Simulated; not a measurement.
## ZrS3 (P2₁/m, No. 11; cell taken from a computed entry)

These are HSE06 (plane waves, PAW) values and carry that method's errors.

Run with plane-wave cutoff 460 eV, 4×6×4 k mesh (along the axes of the cell as run), Fermi–Dirac smearing 0.01 eV, scalar-relativistic PAW data made under PBE.

Cell: relaxed with PBEsol: a = 5.080 Å, b = 3.601 Å, c = 9.090 Å, α = γ = 90.00°, β = 97.09°.

For ZrS3 (P2₁/m, No. 11; cell taken from a computed entry), the band gap comes out as 1.89 eV and the smallest direct gap on the k points sampled comes out as 2.03 eV. The direct gap at Γ comes out as 2.09 eV.

Measured, for comparison: band gap 1.91 eV (temperature not stated, the source names no phase, no zero-point or thermal correction, measured, cited, our sources range from 1.91 to 2.00; as tabulated in Island et al. (2017), arXiv:1702.01865).

Note: cell and atoms aren't relaxed at this level (largest force component 0.38 eV/Å, pressure 1.7 GPa); this cell isn't known to be the ambient phase, and symmetry holds it in the calculation; the cell has widely spaced layers and the level no dispersion term, so their spacing and the moduli can rest on weak binding.

Spin–orbit coupling is not included.
